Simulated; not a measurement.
# B₂H (quartet): one geometry, many settings at distance B1–B2 = 1.235 Å

What do other methods and options give for B₂H (quartet) at this geometry, and how long do they take?

The runs use an electronic-structure code, Gaussian basis; the settings change from run to run.

22 further runs of the same task are left out: 15 that didn't finish, 7 set aside as unsound or not needed.

### 1 What is computed

The geometry derives from a PBE0/def2-TZVP stationary point (not a proven minimum). One bond is set to the value named and the two fragments are kept rigid.

3 atoms, charge 0, spin multiplicity 4.

Atoms are counted from 1 here; the program's logs count them from 0.

Bond lengths: B1–B2 1.235 Å, B1–H3 1.178 Å. Angles: B2–B1–H3 180.0°.

### 2 BCCD on UHF/6-31G

Contents of in.yaml:

```yaml
crystal:
  periodic: [false, false, false]
  atoms:
    - {symbol: B, position_ang: [0.000000, 0.000000, 0.018918]}
    - {symbol: B, position_ang: [0.000000, 0.000000, -1.216082]}
    - {symbol: H, position_ang: [0.000000, 0.000000, 1.197165]}
basis:
  gaussian: {orbitals: 6-31G}
magnetization: {spin_polarized: true, initial_magnetization: 3}
correlation: {method: bccd, electrons: outside_noble_gas, diis_vectors: 12}
accuracy: high
```

On the command line:

```sh
> dft run in.yaml --threads 1 --pin off --events-out ev --progress --plain --max-ram 2393MiB
```

Log:

```text
Functional definition: HF
  name "HF"
  cite "Fock, Z. Phys. 61, 126 (1930) doi:10.1007/BF01340294"
  parent pbe
  exchange = exact_x
  correlation = 0
450 factors; integrals over basis functions are off by at most 3.4e-9 eV
mean field evaluation 1: about -1351.0445 eV, gradient 8.7e0 eV
mean field evaluation 2: about -1351.0643 eV, gradient 8.7e0 eV
mean field evaluation 4: about -1352.1593 eV, gradient 1.2e0 eV
mean field evaluation 8: about -1352.1956 eV, gradient 2.6e-2 eV
mean field evaluation 16: about -1351.9366 eV, gradient 3.4e0 eV
mean field -1352.19561920 eV, -49.6922724546 hartree, gradient 2.3e-8 eV, S^2 3.755823; 0 other end points of the search recorded, 0 dependent functions left out
2 core orbitals not correlated: weight in the atoms' cores, before any rotation towards them, 1.000 or more for the frozen orbitals, at most 0.000 for the correlated occupied ones
reference -1352.19561920 eV, -49.6922724546 hartree; 5, 2 occupied and 13, 16 virtual orbitals, 450 factors
second order -1.52426855 eV of doubles, -0.00000000 eV of singles
cycle   1  -1.85631872 eV  change   -3.3e-1 eV  update   4.6e-2
cycle   2  -2.00089868 eV  change   -1.4e-1 eV  update   2.1e-2
cycle   3  -2.01431350 eV  change   -1.3e-2 eV  update   8.0e-3
cycle   4  -2.01547393 eV  change   -1.2e-3 eV  update   2.4e-3
cycle   5  -2.01500431 eV  change    4.7e-4 eV  update   6.0e-4
cycle   6  -2.01496778 eV  change    3.7e-5 eV  update   1.7e-4
cycle   7  -2.01501105 eV  change   -4.3e-5 eV  update   5.2e-5
cycle   8  -2.01498841 eV  change    2.3e-5 eV  update   1.4e-5
cycle   9  -2.01498703 eV  change    1.4e-6 eV  update   4.5e-6
cycle  10  -2.01498876 eV  change   -1.7e-6 eV  update   1.3e-6
cycle  11  -2.01498818 eV  change    5.9e-7 eV  update   3.9e-7
cycle  12  -2.01498800 eV  change    1.7e-7 eV  update   1.4e-7
cycle  13  -2.01498808 eV  change   -7.9e-8 eV  update   5.2e-8
cycle  14  -2.01498808 eV  change    7.8e-9 eV  update   2.3e-8
cycle  15  -2.01498809 eV  change   -1.4e-8 eV  update   1.4e-8
cycle  16  -2.01498806 eV  change    3.2e-8 eV  update   4.4e-8
cycle  17  -2.01498803 eV  change    2.5e-8 eV  update   1.8e-8
cycle  18  -2.01498803 eV  change    4.8e-9 eV  update   4.2e-9
cycle  19  -2.01498803 eV  change   5.2e-10 eV  update   1.3e-9
cycle  20  -2.01498803 eV  change   1.7e-10 eV  update  3.0e-10
Total energy: -1354.21060723 eV, -49.7663218988 hartree
```

Wall time 0.48 s (1 thread of Arm Neoverse V1, shared host).

From the report: ⟨S²⟩ of the determinant 3.756 (pure quartet: 3.75); correlation -2.0150 eV; largest double amplitude 0.06.

### 3 CASCI(3,4)/cc-pVDZ

Contents of in.yaml:

```yaml
crystal:
  periodic: [false, false, false]
  atoms:
    - {symbol: B, position_ang: [0.000000, 0.000000, 0.018918]}
    - {symbol: B, position_ang: [0.000000, 0.000000, -1.216082]}
    - {symbol: H, position_ang: [0.000000, 0.000000, 1.197165]}
basis:
  gaussian: {orbitals: cc-pVDZ}
magnetization: {spin_polarized: false, initial_magnetization: 3}
correlation: {active_space: {window: {electrons: 3, orbitals: 4}, fixed_orbitals: true}}
accuracy: high
scf: {lower_state_search: full}
output: {forces: true}
```

Launched as before.

Log:

```text
Functional definition: HF
  name "HF"
  cite "Fock, Z. Phys. 61, 126 (1930) doi:10.1007/BF01340294"
  parent pbe
  exchange = exact_x
  correlation = 0
627 factors; integrals over basis functions are off by at most 2.6e-9 eV
mean field evaluation 1: about -1351.4108 eV, gradient 1.1e1 eV
mean field evaluation 2: about -1351.4155 eV, gradient 1.1e1 eV
mean field evaluation 4: about -1352.6263 eV, gradient 9.4e-1 eV
mean field evaluation 8: about -1352.6417 eV, gradient 1.8e-4 eV
mean field evaluation 16: about -1268.2817 eV, gradient 1.6e2 eV
mean field evaluation 32: about -1352.6051 eV, gradient 2.3e0 eV
mean field evaluation 64: about -1311.7078 eV, gradient 4.9e1 eV
mean field -1352.64168483 eV, -49.7086650642 hartree, gradient 2.1e-8 eV, S^2 3.750000; 5 other end points of the search recorded, 0 dependent functions left out
reference -1352.64168483 eV, -49.7086650642 hartree; 7, 4 occupied and 26, 29 virtual orbitals, 627 factors
state -1352.64168483 eV, -49.7086650642 hartree
the calculation of the forces begins
WARN: the results are in doubt because the space or a class takes a part of the degenerate orbitals at 5.3776 eV
Total energy: -1352.64168483 eV, -49.7086650642 hartree
Atom 0 at     0.000000     0.000000     0.018918 Å, force    -0.000000    -0.000000    20.731420 eV/Å
Atom 1 at     0.000000     0.000000    -1.216082 Å, force     0.000000     0.000000   -20.790357 eV/Å
Atom 2 at     0.000000     0.000000     1.197165 Å, force     0.000000     0.000000     0.058937 eV/Å
Dipole moment:     0.000000    -0.000000     0.120528 e Å
In doubt: the space or a class takes a part of the degenerate orbitals at 5.3776 eV
```

Run time: 0.51 s. Hardware: 1 thread of Arm Neoverse V1, shared host.

From the report: 2 determinants; active occupations 1.00, 1.00, 1.00, 0.00. With so small a space the active step adds no correlation: the energy is the mean field's. Mind the lines of doubt at the end of the log.

### 4 BCCD(T) on UHF/6-31G

Contents of in.yaml:

```yaml
crystal:
  periodic: [false, false, false]
  atoms:
    - {symbol: B, position_ang: [0.000000, 0.000000, 0.018918]}
    - {symbol: B, position_ang: [0.000000, 0.000000, -1.216082]}
    - {symbol: H, position_ang: [0.000000, 0.000000, 1.197165]}
basis:
  gaussian: {orbitals: 6-31G}
magnetization: {spin_polarized: true, initial_magnetization: 3}
correlation: {method: bccd_t, electrons: all}
```

Launched as before.

Log:

```text
Functional definition: HF
  name "HF"
  cite "Fock, Z. Phys. 61, 126 (1930) doi:10.1007/BF01340294"
  parent pbe
  exchange = exact_x
  correlation = 0
284 factors; integrals over basis functions are off by at most 1.9e-4 eV
mean field evaluation 1: about -1351.0445 eV, gradient 8.7e0 eV
mean field evaluation 2: about -1351.0643 eV, gradient 8.7e0 eV
mean field evaluation 4: about -1352.1592 eV, gradient 1.2e0 eV
mean field evaluation 8: about -1352.1956 eV, gradient 2.6e-2 eV
mean field evaluation 16: about -1352.1727 eV, gradient 4.7e-1 eV
mean field -1352.19559640 eV, -49.6922716167 hartree, gradient 2.3e-6 eV, S^2 3.755823; 0 other end points of the search recorded, 0 dependent functions left out
reference -1352.19559640 eV, -49.6922716167 hartree; 7, 4 occupied and 13, 16 virtual orbitals, 284 factors
second order -1.59228187 eV of doubles, -0.00000000 eV of singles
cycle   1  -1.92381185 eV  change   -3.3e-1 eV  update   4.5e-2
cycle   2  -2.06760993 eV  change   -1.4e-1 eV  update   2.1e-2
cycle   3  -2.08053977 eV  change   -1.3e-2 eV  update   8.0e-3
cycle   4  -2.08175249 eV  change   -1.2e-3 eV  update   2.4e-3
cycle   5  -2.08127122 eV  change    4.8e-4 eV  update   6.0e-4
cycle   6  -2.08122134 eV  change    5.0e-5 eV  update   1.8e-4
cycle   7  -2.08126705 eV  change   -4.6e-5 eV  update   5.2e-5
cycle   8  -2.08124407 eV  change    2.3e-5 eV  update   1.4e-5
cycle   9  -2.08124246 eV  change    1.6e-6 eV  update   4.6e-6
perturbative correction -0.03912421 eV, -0.0014377883 hartree
Total energy: -1354.31596307 eV, -49.7701936546 hartree
```

Wall time 0.39 s (1 thread of Arm Neoverse V1, shared host).

From the report: ⟨S²⟩ of the determinant 3.756 (pure quartet: 3.75); correlation -2.1204 eV; largest double amplitude 0.06.

(Continued in part 2 of 2.)
